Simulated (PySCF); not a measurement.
Molecule: `P`, H3P.

Atoms are numbered as in `[PH3:1]`; H(Xn) means a hydrogen on atom n.

Spin–spin couplings on one PBE0-D3(BJ)/def2-SVP geometry, PySCF 2.14, gas phase, non-relativistic, equivalent pairs averaged; isotopes ³¹P, ¹H; basis pcJ-1.

Reference values (Hz): ¹J(P1,H(P1)) = 186.6 (measured; solution, benzene; James Dunlop Murdoch, Structures and Exchange Reactions of Silyl and Germyl Group V Derivatives, PhD thesis, University of Edinburgh, July 1972).

Question: How do the couplings (Hz) change with the functional? Times are CPU seconds on 1 thread of an AMD EPYC 7R13, shared host; the GGAs took longer than the global hybrids here, which isn't the general rule, and the cause wasn't traced.

Answer: 
| functional | functions | ¹J(P1,H(P1)) | abs. error | core-s |
| --- | --- | --- | --- | --- |
| HF | 61 | 258.9 | 72.3 | 0.27 |
| LDA | 61 | 117.2 | 69.4 | 0.66 |
| PBE | 61 | 123.7 | 62.9 | 0.97 |
| KT2 | 61 | 163.1 | 23.5 | 1.1 |
| PBE0 | 61 | 148.1 | 38.5 | 0.77 |
| B97-2 | 61 | 190.8 | 4.2 | 0.76 |

Errors compare magnitudes, without vibrational corrections. Closest: B97-2; furthest: HF.
